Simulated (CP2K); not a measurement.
# C6H6 (fulvene) at revPBE-D3(BJ)/TZV2P-MOLOPT-PBE-GTH (core potential)

Wanted: a single-point energy of C6H6 (fulvene). 

Program for the calculation: CP2K 2026.2.

1 further run of the same task is left out (set aside as unsound or not needed).

**Measured values to compare with.**

From NIST CCCBDB, for the gas: dipole moment 0.42 D.

The runs below are set against these values where they give the same quantity.

### Step 1. The molecule

C6H6: 12 atoms, total charge 0, spin state singlet. SMILES: `C=C1C=CC=C1`. The coordinates come from a PBE0-D4/def2-TZVP relaxation.

Bond lengths: C1–C2 1.336 Å, C2–C3 1.465 Å, C3–C4 1.346 Å, C4–C5 1.466 Å, C2–C6 1.465 Å, C5–C6 1.346 Å, C1–H7 1.084 Å, C1–H8 1.084 Å, C3–H9 1.081 Å, C4–H10 1.082 Å, C5–H11 1.082 Å, C6–H12 1.081 Å. Some angles: C1–C2–C3 126.8°, C1–C2–C6 126.8°, C3–C2–C6 106.3°, C2–C3–C4 107.8°, C3–C4–C5 109.0°, C4–C5–C6 109.0°, C2–C6–C5 107.8°, C2–C1–H7 121.3°, C2–C1–H8 121.3°, C2–C3–H9 124.6°.

### Step 2. A single-point energy at revPBE-D3(BJ)/TZV2P-MOLOPT-PBE-GTH (core potential)

The input, qs.inp:

```
&FORCE_EVAL
   METHOD QS
   &DFT
      BASIS_SET_FILE_NAME BASIS_MOLOPT_UZH
      POTENTIAL_FILE_NAME POTENTIAL_UZH
      ! Quickstep
      &QS
         METHOD GPW
         EPS_DEFAULT 1.0E-10
      &END
      &MGRID
         CUTOFF 400
         REL_CUTOFF 50
         NGRIDS 4
      &END
      &POISSON
         PERIODIC NONE
         POISSON_SOLVER MULTIPOLE
      &END
      &SCF
         SCF_GUESS ATOMIC
         EPS_SCF 1.0E-06
         MAX_SCF 100
         ADDED_MOS 3
         &DIAGONALIZATION
            ALGORITHM STANDARD
         &END
         &MIXING
            METHOD DIRECT_P_MIXING
            ALPHA 0.4
         &END
      &END
      &XC
         &XC_FUNCTIONAL
            &PBE
               PARAMETRIZATION REVPBE
            &END
         &END
         &VDW_POTENTIAL
            POTENTIAL_TYPE PAIR_POTENTIAL
            &PAIR_POTENTIAL
               TYPE DFTD3(BJ)
               PARAMETER_FILE_NAME dftd3.dat
               REFERENCE_FUNCTIONAL revPBE
               R_CUTOFF 15
            &END
         &END
      &END
      ! extra output
      &PRINT
         &MOMENTS
            PERIODIC F
            REFERENCE COM
            MAX_MOMENT 1
         &END
         &MO ON
            ENERGIES T
            OCCUPATION_NUMBERS T
            NDIGITS 6
            &EACH
               QS_SCF 0
            &END
            ADD_LAST NUMERIC
         &END
         &HIRSHFELD OFF
         &END
      &END
   &END
   &SUBSYS
      ! vacuum box
      &CELL
         ABC 10.1 11.4 11.1
         PERIODIC NONE
      &END
      &COORD
         SCALED T
         C    0.41249010   0.36308333   0.59333333
         C    0.46676733   0.45604825   0.53918018
         C    0.55813366   0.54097807   0.59297297
         C    0.58901485   0.62054825   0.50790090
         C    0.51938119   0.59071491   0.39609910
         C    0.44679703   0.49327632   0.41420721
         H    0.34562871   0.30499561   0.54557658
         H    0.43354950   0.34267982   0.68680180
         H    0.59273762   0.53783772   0.68502703
         H    0.65437129   0.69500439   0.51855856
         H    0.52648020   0.64020614   0.31319820
         H    0.38414356   0.44846930   0.35009910
      &END
      &KIND C
         BASIS_SET TZV2P-MOLOPT-PBE-GTH-q4
         POTENTIAL GTH-PBE-q4
      &END
      &KIND H
         BASIS_SET TZV2P-MOLOPT-PBE-GTH-q1
         POTENTIAL GTH-PBE-q1
      &END
   &END
&END

&GLOBAL
   PROJECT_NAME qs
   RUN_TYPE ENERGY
   PRINT_LEVEL MEDIUM
&END
```

Started as:

```
$ OMP_NUM_THREADS=1 cp2k.psmp -i qs.inp -o qs.out
```

The log of the run:

```text
CP2K| version string:                                       CP2K version 2026.2
 CP2K| Input file name                                                    qs.inp

 GLOBAL| Basis set file name                                    BASIS_MOLOPT_UZH
 GLOBAL| Potential file name                                       POTENTIAL_UZH
 GLOBAL| Coordinate file name                                      __STD_INPUT__
 GLOBAL| Method name                                                        CP2K
 GLOBAL| Project name                                                         qs
 GLOBAL| Run type                                                         ENERGY
 GLOBAL| FFT library                                                       FFTW3
 GLOBAL| Diagonalization library                                       ScaLAPACK
 GLOBAL| Global print level                                               MEDIUM
 GLOBAL| Total number of message passing processes                             1
 GLOBAL| Number of threads for this process                                    1
 GLOBAL| CPU model name                                                  UNKNOWN

 CELL| Volume [angstrom^3]:                                          1278.054000
 CELL| Vector a [angstrom]:      10.100     0.000     0.000   |a| =    10.100000
 CELL| Vector b [angstrom]:       0.000    11.400     0.000   |b| =    11.400000
 CELL| Vector c [angstrom]:       0.000     0.000    11.100   |c| =    11.100000
 CELL| Angle (b,c), alpha [degree]:                                    90.000000
 CELL| Angle (a,c), beta  [degree]:                                    90.000000
 CELL| Angle (a,b), gamma [degree]:                                    90.000000
 CELL| Numerically orthorhombic:                                             YES
 CELL| Periodicity                                                          NONE

 GENERATE|  Preliminary Number of Bonds generated:                             0
 GENERATE|  Achieved consistency in connectivity generation.

 PW_GRID| Information for grid number                                          1
 PW_GRID| Cutoff [a.u.]                                                     24.5
 PW_GRID| spherical cutoff:                                                   NO
 PW_GRID|   Bounds   1              0      49                Points:          50
 PW_GRID|   Bounds   2              0      49                Points:          50
 PW_GRID|   Bounds   3              0      49                Points:          50
 PW_GRID| Volume element (a.u.^3)  0.6900E-01     Volume (a.u.^3)      8624.7360
 PW_GRID| Grid span                                                    HALFSPACE

 DFT| Spin restricted Kohn-Sham (RKS) calculation                            RKS
 DFT| Multiplicity                                                             1
 DFT| Number of spin states                                                    1
 DFT| Charge                                                                   0
 DFT| Self-interaction correction (SIC)                                       NO
 DFT| Cutoffs: density                                              1.000000E-10
 DFT|          gradient                                             1.000000E-10
 DFT|          tau                                                  1.000000E-10
 DFT|          cutoff_smoothing_range                               0.000000E+00
 DFT| XC density smoothing                                                  NONE
 DFT| XC derivatives                                                          PW

 FUNCTIONAL| PBE:

 vdW POTENTIAL|                                                   Pair Potential
 vdW POTENTIAL|          DFT-D3 (Version 3.1)
 vdW POTENTIAL|          Potential Form: S. Grimme et al, JCP 132: 154104 (2010)
 vdW POTENTIAL|          BJ Damping: S. Grimme et al, JCC 32: 1456 (2011)
 vdW POTENTIAL|          Cutoff Radius [Bohr]:                             28.35
 vdW POTENTIAL|          s6 Scaling Factor:                               1.0000
 vdW POTENTIAL|          a1 Damping Factor:                               0.5238
 vdW POTENTIAL|          s8 Scaling Factor:                               2.3550
 vdW POTENTIAL|          a2 Damping Factor:                               3.5016
 vdW POTENTIAL|          Cutoff for CN calculation:                   0.1000E-05

 QS| Method:                                                                 GPW
 QS| Density plane wave grid type                        NON-SPHERICAL FULLSPACE
 QS| Number of grid levels:                                                    4
 QS| Density cutoff [a.u.]:                                                200.0
 QS| Multi grid cutoff [a.u.]: 1) grid level                               200.0
 QS|                           2) grid level                                66.7
 QS|                           3) grid level                                22.2
 QS|                           4) grid level                                 7.4
 QS| Grid level progression factor:                                          3.0
 QS| Relative density cutoff [a.u.]:                                        25.0
 QS| Interaction thresholds: eps_pgf_orb:                                1.0E-05
 QS|                         eps_filter_matrix:                          0.0E+00
 QS|                         eps_core_charge:                            1.0E-12
 QS|                         eps_rho_gspace:                             1.0E-10
 QS|                         eps_rho_rspace:                             1.0E-10
 QS|                         eps_gvg_rspace:                             1.0E-05
 QS|                         eps_ppl:                                    1.0E-02
[... 120 lines left out ...]
  Step     Update method      Time    Convergence         Total energy    Change
[... 1 line left out ...]
  Decoupling Energy:                                               0.0000193400
[... 1 line left out ...]
  Decoupling Energy:                                               0.0000190776
[... 1 line left out ...]
  Decoupling Energy:                                               0.0000040659
[... 1 line left out ...]
  Decoupling Energy:                                               0.0000235069
[... 1 line left out ...]
  Decoupling Energy:                                               0.0000089236
[... 1 line left out ...]
  Decoupling Energy:                                               0.0000206065
[... 1 line left out ...]
  Decoupling Energy:                                               0.0000117539
[... 1 line left out ...]
  Decoupling Energy:                                               0.0000158978
[... 1 line left out ...]
  Decoupling Energy:                                               0.0000158959
[... 1 line left out ...]
  Decoupling Energy:                                               0.0000158806
[... 1 line left out ...]
  Decoupling Energy:                                               0.0000158698
[... 1 line left out ...]
  Decoupling Energy:                                               0.0000158692
[... 1 line left out ...]
  Decoupling Energy:                                               0.0000158918
[... 1 line left out ...]
  Decoupling Energy:                                               0.0000158727
[... 1 line left out ...]
  Decoupling Energy:                                               0.0000158785
[... 1 line left out ...]
  Decoupling Energy:                                               0.0000158791
[... 2 lines left out ...]
  *** SCF run converged in    16 steps ***

  Electronic density on regular grids:        -30.0000000000        0.0000000000
  Core density on regular grids:               29.9999999976       -0.0000000024
  Total charge density on r-space grids:       -0.0000000024
  Total charge density g-space grids:          -0.0000000024

  Overlap energy of the core charge distribution:               0.00000471686259
  Self energy of the core charge distribution:                -88.42811917244018
  Core Hamiltonian energy:                                     28.08982416619950
  Hartree energy:                                              35.28789125665305
  Exchange-correlation energy:                                -12.64016866846425
  Dispersion energy:                                           -0.02694484487263

  Total energy:                                               -37.71751254606190

 MO| EIGENVALUES AND OCCUPATION NUMBERS
 MO|
 MO|  Index      Eigenvalue [a.u.]        Eigenvalue [eV]             Occupation
 MO|      1              -0.791533             -21.538713               2.000000
 MO|      2              -0.688935             -18.746870               2.000000
 MO|      3              -0.639028             -17.388823               2.000000
[... 14 lines of this table left out ...]
 MO|     18               0.050688               1.379295               0.000000
 MO| Sum:                                                              30.000000
 MO| E(Fermi):           -0.193409 a.u.         -5.262938 eV
 MO| Band gap:            0.095207 a.u.          2.590713 eV

 !-----------------------------------------------------------------------------!
                     Mulliken Population Analysis

 #  Atom  Element  Kind  Atomic population                           Net charge
       1     C        1          4.038830                             -0.038830
       2     C        1          3.769025                              0.230975
       3     C        1          3.974124                              0.025876
[... 8 lines of this table left out ...]
      12     H        2          1.076161                             -0.076161
 # Total charge                             30.000000                  0.000000

 !-----------------------------------------------------------------------------!

 ELECTRIC/MAGNETIC MOMENTS
  Reference Point [Bohr]              9.50581540     10.97702495     10.65577335
  Charges
    Electronic=    -30.00000000    Core=    30.00000000    Total=    -0.00000000
  Dipoles are based on the traditional operator.
  Dipole moment [Debye]
    X= -0.2488461E+00 Y= -0.4749810E+00 Z=  0.2693902E+00  Total=      0.6000854

 ENERGY| Total FORCE_EVAL ( QS ) energy [hartree]            -37.717512546061904

 MEMORY| Estimated peak process memory [MiB]                                 984

 -------------------------------------------------------------------------------
 ----                             MULTIGRID INFO                            ----
 -------------------------------------------------------------------------------
 count for grid        1:          11060          cutoff [a.u.]          200.00
 count for grid        2:           7502          cutoff [a.u.]           66.67
 count for grid        3:           3849          cutoff [a.u.]           22.22
 count for grid        4:           2061          cutoff [a.u.]            7.41
 total gridlevel count  :          24472

 -------------------------------------------------------------------------------
 -                                                                             -
 -                                T I M I N G                                  -
 -                                                                             -
 -------------------------------------------------------------------------------
 SUBROUTINE                       CALLS  ASD         SELF TIME        TOTAL TIME
                                MAXIMUM       AVERAGE  MAXIMUM  AVERAGE  MAXIMUM
 CP2K                                 1  1.0    0.090    0.090   24.663   24.663
 qs_energies                          1  2.0    0.000    0.000   24.150   24.150
 scf_env_do_scf                       1  3.0    0.000    0.000   23.709   23.709
 scf_env_do_scf_inner_loop           16  4.0    0.001    0.001   23.709   23.709
 qs_ks_update_qs_env                 16  5.0    0.000    0.000   19.696   19.696
 rebuild_ks_matrix                   16  6.0    0.000    0.000   19.694   19.694
 qs_ks_build_kohn_sham_matrix        16  7.0    0.002    0.002   19.694   19.694
 qs_vxc_create                       16  8.0    0.000    0.000   14.376   14.376
 xc_vxc_pw_create                    16  9.0    0.167    0.167   14.375   14.375
 fft_wrap_pw1pw2                    278 10.3    0.004    0.004   12.757   12.757
 fft_wrap_pw1pw2_200                179 11.8    1.193    1.193   12.409   12.409
 xc_rho_set_and_dset_create          16 10.0    0.119    0.119    8.897    8.897
 xc_pw_derive                        96 11.0    0.001    0.001    7.263    7.263
 fft3d_s                            279 12.3    7.200    7.200    7.207    7.207
 xc_functional_eval                  16 11.0    0.000    0.000    5.658    5.658
 -------------------------------------------------------------------------------

 -------------------------------------------------------------------------------
```

Run time: 25 s. Hardware: 1 thread of Arm Neoverse V2, shared host; peak memory 0.99 GiB.

### Step 3. Outcome

At revPBE-D3(BJ)/TZV2P-MOLOPT-PBE-GTH (core potential):

| quantity | value |
| --- | --- |
| total energy | -37.71751 Eh |
| dipole moment | 0.60 D |
| HOMO energy | -5.26 eV |
| LUMO energy | -2.67 eV |
| HOMO–LUMO gap | 2.59 eV |
| dispersion energy | -70.74 kJ/mol |

What this shows: The measured dipole moment is 0.42 D (NIST CCCBDB); the computed value is 0.18 D (43 %) too high.
